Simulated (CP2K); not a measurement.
# C4H6O (vinyl ether): a chain of runs

Wanted: a structure relaxation (PM3), then the harmonic vibrations of C4H6O (vinyl ether). 

Program for the calculation: CP2K 2026.2.

3 further runs of the same task are left out: 3 that didn't finish.

**Measured values to compare with.**

CRC Handbook of Chemistry and Physics quotes, for the gas at 298.15 K: heat of formation -3.3 kcal/mol.

The results are compared with them further down.

## (1) Starting point

The species is C4H6O (11 atoms), meant as a singlet with charge 0. As SMILES, `C=COC=C`. The shape is that of a GFN2-xTB optimisation. This is one conformer, not always the lowest. The run starts from this shape.

Bond lengths: C1–C2 1.324 Å, C2–O3 1.356 Å, O3–C4 1.361 Å, C4–C5 1.323 Å, C1–H6 1.076 Å, C1–H7 1.073 Å, C2–H8 1.082 Å, C4–H9 1.084 Å, C5–H10 1.075 Å, C5–H11 1.073 Å. Some angles: C1–C2–O3 128.5°, C2–O3–C4 120.0°, O3–C4–C5 121.6°, C1–C2–H8 121.9°, O3–C2–H8 109.5°, C2–C1–H6 123.4°, C2–C1–H7 119.9°, O3–C4–H9 116.1°, C5–C4–H9 122.3°, C4–C5–H10 121.3°.

## (2) A structure relaxation at PM3 (run 1)

molecule.inp reads:

```
&FORCE_EVAL
 METHOD Quickstep
 &DFT
  # Quickstep
  &QS
   METHOD PM3
   EPS_DEFAULT 1.0E-10
   &SE
    &COULOMB
     CUTOFF [angstrom] 50
     RC_RANGE [angstrom] 0
    &END COULOMB
    &EXCHANGE
     CUTOFF [angstrom] 50
     RC_RANGE [angstrom] 0
    &END EXCHANGE
   &END SE
  &END QS
  # isolated system
  &POISSON
   PERIODIC NONE
   POISSON_SOLVER ANALYTIC
  &END POISSON
  &SCF
   SCF_GUESS ATOMIC
   EPS_SCF 1.0E-07
   MAX_SCF 100
   ADDED_MOS 2
   &DIAGONALIZATION
    ALGORITHM STANDARD
   &END DIAGONALIZATION
   &MIXING
    METHOD DIRECT_P_MIXING
    ALPHA 0.4
   &END MIXING
  &END SCF
  # extra output
  &PRINT
   &MOMENTS
    PERIODIC F
    REFERENCE COM
    MAX_MOMENT 1
   &END MOMENTS
   &MULLIKEN OFF
   &END MULLIKEN
   &HIRSHFELD OFF
   &END HIRSHFELD
  &END PRINT
 &END DFT
 # structure
 &SUBSYS
  &CELL
   ABC 19.4 20.3 20.1
   PERIODIC NONE
  &END CELL
  &COORD
   C      9.037740    11.685605    11.420660
   C      8.735770    10.400015    11.326120
   O      9.287380     9.459525    10.520070
   C     10.044140     9.835495     9.453040
   C     10.870780     8.991135     8.858900
   H      9.806800    12.158405    10.836090
   H      8.509700    12.309435    12.115790
   H      7.980550     9.941615    11.951560
   H      9.892470    10.847265     9.094720
   H     11.007420     7.990565     9.227560
   H     11.419450     9.283675     7.984210
  &END COORD
 &END SUBSYS
&END FORCE_EVAL
# ionic moves
&MOTION
 &GEO_OPT
  OPTIMIZER BFGS
  MAX_ITER 100
  MAX_FORCE 1.0E-04
  RMS_FORCE 6.7E-05
 &END GEO_OPT
 &PRINT
  &TRAJECTORY
   &EACH
    GEO_OPT 1
   &END EACH
  &END TRAJECTORY
  &FORCES ON
   &EACH
    GEO_OPT 1
   &END EACH
  &END FORCES
  &RESTART OFF
  &END RESTART
  &RESTART_HISTORY OFF
  &END RESTART_HISTORY
 &END PRINT
&END MOTION
&GLOBAL
 PROJECT_NAME molecule
 RUN_TYPE GEO_OPT
 PRINT_LEVEL LOW
&END GLOBAL
```

Run with:

```
$ OMP_NUM_THREADS=1 cp2k.psmp -i molecule.inp > molecule.out 2>&1
```

Standard output:

```text
CP2K| version string:                                       CP2K version 2026.2
[...]
 GLOBAL| Method name                                                        CP2K
[...]
 GLOBAL| Run type                                                        GEO_OPT
[...]
                             - Atoms:                                         11
[...]
                             - Spherical basis functions:                     26
[...]
 Number of electrons:                                                         28
[...]
     1 P_Mix/Diag. 0.40E+00    0.0     0.74780067       -23.4974053979 -2.35E+01
[...]
  *** SCF run converged in    17 steps ***
[...]
 ENERGY| Total FORCE_EVAL ( QS ) energy [hartree]            -31.545622578894957
[...]
 OPT| Step number                                                              0
[...]
 OPT| Total energy [hartree]                                      -31.5456225789
[...]
 OPT| Step number                                                             32
[...]
 OPT| Total energy [hartree]                                      -31.5498817772
[...]
 OPT| Step number                                                             33
[...]
 OPT| Total energy [hartree]                                      -31.5498818171
[...]
 ***                    GEOMETRY OPTIMIZATION COMPLETED                      ***
[...]
     9 DIIS/Diag.  0.64E-07    0.0     0.00000009       -31.5498818171 -2.56E-13
  *** SCF run converged in     9 steps ***
  Core-core repulsion energy [eV]:                           2031.10314379406122
  Core Hamiltonian energy [eV]:                             -1327.11181624004189
  Two-electron integral energy [eV]:                        -3125.01454461892672
  Electronic energy [eV]:                                   -2889.61908854950525
  Total energy [eV]:                                         -858.51594475544414
  Atomic reference energy [eV]:                               858.48262600555302
  Heat of formation [kcal/mol]:                                -0.76834868643798
[...]
 SE_DIPOLE| Moment [Debye]         -0.00968876      -0.84923983      -0.03277126
 SE_DIPOLE| Derivative [a.u.]       0.00000000       0.00000000       0.00000000
 ENERGY| Total FORCE_EVAL ( QS ) energy [hartree]            -31.549881817149618
[...]
```

Run time: 2.7 s. Hardware: 1 thread of Intel Xeon Platinum 8259CL at 2.50GHz (Skylake/Cascade Lake), shared host; peak memory 0.19 GiB.

Step by step:

```csv
step,energy from the first frame kept (eV),largest force (eV/Å)
1,0.0000,0.5969
3,-0.0120,0.0570
5,-0.0136,0.0527
7,-0.0146,0.0369
9,-0.0163,0.0639
11,-0.0199,0.1458
13,-0.0267,0.0920
15,-0.0288,0.0681
17,-0.0313,0.0823
19,-0.0354,0.1366
21,-0.0402,0.1261
23,-0.0431,0.1041
25,-0.0441,0.0771
27,-0.0446,0.0469
29,-0.0448,0.0186
31,-0.0448,0.0093
33,-0.0448,0.0035
34,-0.0448,0.0035
```

After the run. Bond lengths: C1–C2 1.332 Å, C2–O3 1.370 Å, O3–C4 1.385 Å, C4–C5 1.333 Å, C1–H6 1.090 Å, C1–H7 1.084 Å, C2–H8 1.094 Å, C4–H9 1.101 Å, C5–H10 1.086 Å, C5–H11 1.085 Å. Some angles: C1–C2–O3 127.5°, C2–O3–C4 117.7°, O3–C4–C5 117.3°, C1–C2–H8 126.6°, O3–C2–H8 105.9°, C2–C1–H6 122.8°, C2–C1–H7 121.9°, O3–C4–H9 117.6°, C5–C4–H9 125.2°, C4–C5–H10 123.9°.

## (3) Vibrational wavenumbers at PM3 (run 2)

gas.inp reads:

```
&GLOBAL
 PROJECT gas
 RUN_TYPE VIBRATIONAL_ANALYSIS
 PRINT_LEVEL LOW
&END GLOBAL

&FORCE_EVAL
 METHOD QS
 &DFT
  &QS
   METHOD PM3
   EPS_DEFAULT 1.0E-10
   &SE
    &COULOMB
     CUTOFF [angstrom] 50
     RC_RANGE [angstrom] 0
    &END COULOMB
    &EXCHANGE
     CUTOFF [angstrom] 50
     RC_RANGE [angstrom] 0
    &END EXCHANGE
   &END SE
  &END QS
  &POISSON
   PERIODIC NONE
   POISSON_SOLVER ANALYTIC
  &END POISSON
  &SCF
   SCF_GUESS ATOMIC
   EPS_SCF 1.0E-08
   MAX_SCF 100
   ADDED_MOS 2
   &DIAGONALIZATION
    ALGORITHM STANDARD
   &END DIAGONALIZATION
   &MIXING
    METHOD DIRECT_P_MIXING
    ALPHA 0.4
   &END MIXING
  &END SCF
  &PRINT
   &MOMENTS
    PERIODIC F
    REFERENCE COM
    MAX_MOMENT 1
   &END MOMENTS
   &MULLIKEN OFF
   &END MULLIKEN
   &HIRSHFELD OFF
   &END HIRSHFELD
  &END PRINT
 &END DFT
 &SUBSYS
  &CELL
   ABC 19.3 20.5 20.1
   PERIODIC NONE
  &END CELL
  &COORD
   C      8.730164    11.820115    11.304458
   C      8.609885    10.495275    11.380961
   O      9.211782     9.555782    10.585289
   C     10.046908    10.007278     9.576663
   C     10.629764     9.086710     8.808936
   H      9.353786    12.314698    10.560013
   H      8.209036    12.482935    11.985242
   H      8.004013     9.936345    12.100096
   H     10.177086    11.095868     9.471831
   H     10.485897     8.017065     8.931223
   H     11.295987     9.366482     7.999904
  &END COORD
 &END SUBSYS
&END FORCE_EVAL

&VIBRATIONAL_ANALYSIS
 DX 0.02
 INTENSITIES T
 NPROC_REP 1
 &PRINT
  &PROGRAM_RUN_INFO ON
  &END PROGRAM_RUN_INFO
 &END PRINT
&END VIBRATIONAL_ANALYSIS
```

Run with:

```
$ OMP_NUM_THREADS=1 cp2k.psmp gas.inp > gas.out
```

Standard output:

```text
CP2K| version string:                                       CP2K version 2026.2
[...]
 GLOBAL| Method name                                                        CP2K
[...]
 GLOBAL| Run type                                           VIBRATIONAL_ANALYSIS
[...]
                             - Atoms:                                         11
[...]
                             - Spherical basis functions:                     26
[...]
  Dipole moment [Debye]
    X=   -0.00069163 Y=   -0.00068560 Z=   -0.00739725     Total=     0.00746108
 VIB|
[...]
 VIB|Frequency (cm^-1)  8.1792777382E+01    1.7014060714E+02    3.0187821007E+02
 VIB|IR int (KM/Mole)   2.6732270374E-01    9.0652354635E+00    8.3865556451E-01
[...]
 VIB|Frequency (cm^-1)  2.9689479926E+03    3.0666483457E+03    3.1082403319E+03
 VIB|IR int (KM/Mole)   2.0444719347E+01    2.3358796614E+01    1.4517816770E+01
[...]
 VIB|Frequency (cm^-1)  3.1493919281E+03    3.1542925117E+03    3.1644576759E+03
 VIB|IR int (KM/Mole)   2.6842120951E+01    1.5787189612E+01    2.9411850500E+01
[...]
```

Wall time 4.8 s (1 thread of Intel Xeon Platinum 8259CL at 2.50GHz (Skylake/Cascade Lake), shared host); peak memory 0.19 GiB.

## (4) Results

```
                               quantity          value
    run 1, PM3: total energy at the end   -31.54988 Eh
              run 1, PM3: dipole moment         0.85 D
          run 1, PM3: heat of formation  -0.8 kcal/mol
 run 2, PM3: lowest harmonic wavenumber        82 cm⁻¹
run 2, PM3: highest harmonic wavenumber      3164 cm⁻¹
          run 2, PM3: zero-point energy   230.6 kJ/mol
```

What this shows: The optimisation (run 1, PM3) took 33 steps. The measured heat of formation at 298 K is -3.3 kcal/mol (CRC Handbook of Chemistry and Physics); the method is off by +2.5 kcal/mol. All 27 modes (run 2, PM3) are real, so the shape is a minimum at this level.
